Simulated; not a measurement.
System: rock-salt CsF. Method: PBE0 (PAW).

Numerical settings: plane-wave cutoff 460 eV, 8×8×8 k mesh, Fermi–Dirac smearing 0.01 eV, scalar-relativistic PAW data made under PBE.

Response to compression and expansion:

```csv
V (Å³/atom),P (GPa),direct gap at Γ (eV),smallest gap on the k mesh (eV)
26.544,1.20,8.560,8.094
27.125,0.61,8.445,8.015
27.708,0.09,8.333,7.938
28.516,-0.52,8.186,7.835
29.211,-0.97,8.065,7.749
```

The fundamental gap (7.92 eV at the equilibrium volume, on the SCF mesh) lies elsewhere than Γ–Γ.

Measured, for comparison: band gap 9.9 eV (temperature not stated, no zero-point or thermal correction, sources range from 9.90 to 10.00; as tabulated in Aguado et al. (1998), arXiv:cond-mat/9809176).

Spin–orbit coupling is not included.

The program is a quantum-chemistry and plane-wave code.
